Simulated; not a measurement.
According to HSE06 in a plane-wave PAW code, ZnF₂ in the rutile structure (P4_2/mnm) relaxes to a = 4.741 Å, c = 3.142 Å. Zn has 6 nearest neighbours from 2.04 Å (octahedral); F has 3 nearest neighbours from 2.04 Å (trigonal planar).

It is gapped at this level: 6.10 eV (indirect). The valence maximum lies at R and the conduction minimum at Γ.

An equation-of-state fit gives a bulk modulus of 102 GPa. Bader charges are Zn +1.55, F -0.77 e.

Measured, for comparison: gap (eV) 7.50 [temperature not stated; as given in Dominik Kurzydłowski, Anna Oleksiak, Sharad Babu Pillai et al., Inorganic Chemistry (2020), arXiv:1912.01850] against 6.10; a (Å) 4.704 [room temperature; as given in Dominik Kurzydłowski, Anna Oleksiak, Sharad Babu Pillai et al., Inorganic Chemistry (2020), arXiv:1912.01850] against 4.741; c (Å) 3.134 [room temperature; as given in Dominik Kurzydłowski, Anna Oleksiak, Sharad Babu Pillai et al., Inorganic Chemistry (2020), arXiv:1912.01850] against 3.142. The calculation is for a static lattice.

Symmetry was held in the HSE06 relaxation. The hybrid was solved on a coarse mesh, the path and, where they were found, the r²SCAN edge points; its band edges are the extreme levels among these.

Potentials: the later of the program's two PAW sets.
